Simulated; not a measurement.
# CH2Si (triplet): correlated methods under varied settings at distance Si1–H3 = 2.032 Å

What do other methods and options give for CH2Si (triplet) at this geometry, and how long do they take?

Computed with an electronic-structure code, Gaussian basis. Level: the settings change from run to run.

14 further runs of the same task are left out: 3 for a mislabelled method, 10 that didn't finish, 1 set aside as unsound or not needed.

### 1 The system

The geometry derives from a PBE0/def2-TZVP stationary point (not a proven minimum). One bond is set to the value named and the two fragments are kept rigid.

4 atoms, charge 0, spin multiplicity 3.

Atoms are counted from 1 here; the program's logs count them from 0.

Bond lengths: Si1–C2 1.820 Å, Si1–H4 1.492 Å. Angles: C2–Si1–H4 125.7°.

### 2 CCSD on UHF/6-31G*

in.yaml

```yaml
crystal:
  periodic: [false, false, false]
  atoms:
    - {symbol: Si, position_ang: [0.000000, -0.010495, 0.469976]}
    - {symbol: C, position_ang: [0.000000, -0.010495, -1.350280]}
    - {symbol: H, position_ang: [0.000000, 1.640488, 1.654577]}
    - {symbol: H, position_ang: [0.000000, -1.222984, 1.339952]}
basis:
  gaussian: {orbitals: "6-31G*"}
magnetization: {spin_polarized: true, initial_magnetization: 2}
hamiltonian: {pseudopotentials: {relativity: none}}
correlation: {method: ccsd, electrons: valence}
scf: {lower_state_search: off}
```

Launch:

```console
dft run in.yaml --threads 1 --pin off --events-out ev --progress --plain --max-ram 2393MiB
```

The log of the run:

```text
Functional definition: HF
  name "HF"
  cite "Fock, Z. Phys. 61, 126 (1930) doi:10.1007/BF01340294"
  parent pbe
  exchange = exact_x
  correlation = 0
these checks for a lower state are left out or cut short: stability, starts, cluster_reference, orbital_swaps, neighbouring_geometries, increment
373 factors; integrals over basis functions are off by at most 9.1e-4 eV
mean field evaluation 1: about -8915.6441 eV, gradient 9.8e0 eV
mean field evaluation 2: about -8915.6654 eV, gradient 9.8e0 eV
mean field evaluation 4: about -8916.6450 eV, gradient 1.9e0 eV
mean field evaluation 8: about -8916.7079 eV, gradient 4.6e-1 eV
mean field evaluation 16: about -8916.7285 eV, gradient 1.7e-6 eV
mean field -8916.72852381 eV, -327.6837292742 hartree, gradient 1.8e-6 eV, S^2 2.027641; 0 other end points of the search recorded, 0 dependent functions left out
6 core orbitals not correlated: weight in the atoms' cores, before any rotation towards them, 1.000 or more for the frozen orbitals, at most 0.000 for the correlated occupied ones
reference -8916.72852381 eV, -327.6837292742 hartree; 6, 4 occupied and 26, 28 virtual orbitals, 373 factors
second order -4.36960864 eV of doubles, -0.00000000 eV of singles
cycle   1  -5.03407089 eV  change   -6.6e-1 eV  update   8.8e-2
cycle   2  -5.39898981 eV  change   -3.6e-1 eV  update   4.0e-2
cycle   3  -5.45648767 eV  change   -5.7e-2 eV  update   1.8e-2
cycle   4  -5.45984114 eV  change   -3.4e-3 eV  update   8.6e-3
cycle   5  -5.46206181 eV  change   -2.2e-3 eV  update   4.6e-3
cycle   6  -5.46376737 eV  change   -1.7e-3 eV  update   2.0e-3
cycle   7  -5.46374635 eV  change    2.1e-5 eV  update   9.5e-4
cycle   8  -5.46400695 eV  change   -2.6e-4 eV  update   5.0e-4
cycle   9  -5.46402252 eV  change   -1.6e-5 eV  update   2.7e-4
cycle  10  -5.46399216 eV  change    3.0e-5 eV  update   1.6e-4
cycle  11  -5.46403185 eV  change   -4.0e-5 eV  update   1.0e-4
cycle  12  -5.46402426 eV  change    7.6e-6 eV  update   6.4e-5
cycle  13  -5.46401994 eV  change    4.3e-6 eV  update   3.7e-5
cycle  14  -5.46399171 eV  change    2.8e-5 eV  update   1.8e-5
cycle  15  -5.46398849 eV  change    3.2e-6 eV  update   9.1e-6
Total energy: -8922.19251229 eV, -327.8845271474 hartree
Checks for a lower state left out: stability, starts, cluster_reference, orbital_swaps, neighbouring_geometries, increment
```

Wall time 0.9 s (1 thread of Arm Neoverse N1, shared host).

From the report: ⟨S²⟩ of the determinant 2.028 (pure triplet: 2.00); correlation -5.4640 eV; T1 0.028; largest double amplitude 0.08.

### 3 CCSD(T) on UHF/cc-pVDZ

Edit in.yaml of step 2 so:

```diff
@@ -8,6 +8,6 @@
 basis:
-  gaussian: {orbitals: "6-31G*"}
+  gaussian: {orbitals: cc-pVDZ}
 magnetization: {spin_polarized: true, initial_magnetization: 2}
-hamiltonian: {pseudopotentials: {relativity: none}}
-correlation: {method: ccsd, electrons: valence}
+correlation: {method: ccsd_t, electrons: outside_noble_gas, diis_vectors: 4}
 scf: {lower_state_search: off}
+output: {forces: true}
```

Launched as before.

The log of the run:

```text
Functional definition: HF
  name "HF"
  cite "Fock, Z. Phys. 61, 126 (1930) doi:10.1007/BF01340294"
  parent pbe
  exchange = exact_x
  correlation = 0
these checks for a lower state are left out or cut short: starts, cluster_reference, orbital_swaps, neighbouring_geometries, increment
403 factors; integrals over basis functions are off by at most 1.3e-3 eV
mean field evaluation 1: about -8916.3352 eV, gradient 1.0e1 eV
mean field evaluation 2: about -8916.3371 eV, gradient 1.0e1 eV
mean field evaluation 4: about -8917.4280 eV, gradient 1.9e0 eV
mean field evaluation 8: about -8917.4963 eV, gradient 2.7e-1 eV
mean field -8917.50329643 eV, -327.7122016430 hartree, gradient 5.6e-6 eV, S^2 2.034659; 0 other end points of the search recorded, 0 dependent functions left out
6 core orbitals not correlated: weight in the atoms' cores, before any rotation towards them, 1.000 or more for the frozen orbitals, at most 0.000 for the correlated occupied ones
reference -8917.50329643 eV, -327.7122016430 hartree; 6, 4 occupied and 30, 32 virtual orbitals, 403 factors
second order -4.79687860 eV of doubles, -0.00000000 eV of singles
cycle   1  -5.52729843 eV  change   -7.3e-1 eV  update   8.7e-2
cycle   2  -5.87610358 eV  change   -3.5e-1 eV  update   3.8e-2
cycle   3  -5.94028263 eV  change   -6.4e-2 eV  update   1.9e-2
cycle   4  -5.94437421 eV  change   -4.1e-3 eV  update   9.3e-3
cycle   5  -5.94580766 eV  change   -1.4e-3 eV  update   4.7e-3
cycle   6  -5.94682254 eV  change   -1.0e-3 eV  update   2.2e-3
cycle   7  -5.94723074 eV  change   -4.1e-4 eV  update   1.2e-3
cycle   8  -5.94778397 eV  change   -5.5e-4 eV  update   6.3e-4
cycle   9  -5.94823529 eV  change   -4.5e-4 eV  update   3.8e-4
cycle  10  -5.94842652 eV  change   -1.9e-4 eV  update   2.4e-4
cycle  11  -5.94846865 eV  change   -4.2e-5 eV  update   1.6e-4
cycle  12  -5.94851356 eV  change   -4.5e-5 eV  update   1.1e-4
cycle  13  -5.94848899 eV  change    2.5e-5 eV  update   6.9e-5
cycle  14  -5.94848797 eV  change    1.0e-6 eV  update   4.2e-5
cycle  15  -5.94847754 eV  change    1.0e-5 eV  update   2.2e-5
cycle  16  -5.94847800 eV  change   -4.6e-7 eV  update   1.3e-5
cycle  17  -5.94847404 eV  change    4.0e-6 eV  update   7.2e-6
cycle  18  -5.94847288 eV  change    1.2e-6 eV  update   4.1e-6
cycle  19  -5.94847172 eV  change    1.2e-6 eV  update   2.6e-6
cycle  20  -5.94847126 eV  change    4.6e-7 eV  update   1.5e-6
cycle  21  -5.94847110 eV  change    1.6e-7 eV  update   1.1e-6
cycle  22  -5.94847109 eV  change    5.2e-9 eV  update   6.7e-7
cycle  23  -5.94847123 eV  change   -1.4e-7 eV  update   3.7e-7
cycle  24  -5.94847134 eV  change   -1.0e-7 eV  update   2.1e-7
cycle  25  -5.94847139 eV  change   -5.2e-8 eV  update   1.0e-7
cycle  26  -5.94847142 eV  change   -2.8e-8 eV  update   6.5e-8
cycle  27  -5.94847141 eV  change    5.0e-9 eV  update   4.0e-8
cycle  28  -5.94847141 eV  change    2.9e-9 eV  update   3.1e-8
cycle  29  -5.94847141 eV  change    4.1e-9 eV  update   2.2e-8
perturbative correction -0.24292451 eV, -0.0089273112 hartree
the calculation of the forces begins
the multipliers restart with 30 DIIS vectors
mean field evaluation 16: about -8917.5033 eV, gradient 5.6e-6 eV
Total energy: -8923.69469235 eV, -327.9397312463 hartree
Atom 0 at     0.000000    -0.010495     0.469976 Å, force     0.000000     2.540956     2.180143 eV/Å
Atom 1 at     0.000000    -0.010495    -1.350280 Å, force    -0.000000    -0.040042    -0.725723 eV/Å
Atom 2 at     0.000000     1.640488     1.654577 Å, force    -0.000000    -2.428979    -1.617105 eV/Å
Atom 3 at     0.000000    -1.222984     1.339952 Å, force    -0.000000    -0.071934     0.162685 eV/Å
Dipole moment:     0.000000    -0.142402     0.502578 e Å
Checks for a lower state left out: starts, cluster_reference, orbital_swaps, neighbouring_geometries, increment
```

Run time: 22 s. Hardware: 1 thread of Arm Neoverse N1, shared host.

From the report: ⟨S²⟩ of the determinant 2.035 (pure triplet: 2.00); correlation -6.1914 eV; T1 0.029; largest double amplitude 0.07.

### 4 NEVPT2(8,7)/cc-pVDZ

in.yaml

```yaml
crystal:
  periodic: [false, false, false]
  atoms:
    - {symbol: Si, position_ang: [0.000000, -0.010495, 0.469976]}
    - {symbol: C, position_ang: [0.000000, -0.010495, -1.350280]}
    - {symbol: H, position_ang: [0.000000, 1.640488, 1.654577]}
    - {symbol: H, position_ang: [0.000000, -1.222984, 1.339952]}
basis:
  gaussian: {orbitals: cc-pVDZ}
magnetization: {spin_polarized: false, initial_magnetization: 2}
correlation: {method: sc_nevpt2, electrons: valence, active_space: {window: {electrons: 8, orbitals: 7}}}
```

Same command.

The log of the run:

```text
Functional definition: HF
  name "HF"
  cite "Fock, Z. Phys. 61, 126 (1930) doi:10.1007/BF01340294"
  parent pbe
  exchange = exact_x
  correlation = 0
403 factors; integrals over basis functions are off by at most 1.3e-3 eV
mean field evaluation 1: about -8916.3379 eV, gradient 1.2e1 eV
mean field evaluation 2: about -8916.3398 eV, gradient 1.2e1 eV
mean field evaluation 4: about -8917.3403 eV, gradient 3.0e0 eV
mean field evaluation 8: about -8917.3936 eV, gradient 1.8e-2 eV
mean field evaluation 16: about -8914.8594 eV, gradient 7.1e0 eV
mean field evaluation 32: about -8916.8883 eV, gradient 1.6e-6 eV
mean field evaluation 64: about -8913.0063 eV, gradient 4.5e0 eV
mean field -8917.39358238 eV, -327.7081697259 hartree, gradient 1.8e-6 eV, S^2 2.000000; 7 other end points of the search recorded, 0 dependent functions left out
reference -8917.39358238 eV, -327.7081697259 hartree; 12, 10 occupied and 30, 32 virtual orbitals, 403 factors
state -8919.13140501 eV, -327.7720335297 hartree
state -8919.13140501 eV, -327.7720335297 hartree; corrected -8922.61157376 eV, -327.8999273723 hartree
Total energy: -8922.61157376 eV, -327.8999273723 hartree
```

Wall time 12 s (1 thread of Arm Neoverse N1, shared host).

From the report: 625 determinants; active occupations 1.99, 1.90, 1.77, 1.01, 1.00, 0.23, 0.10.

(Part 1 of 2 ends here.)
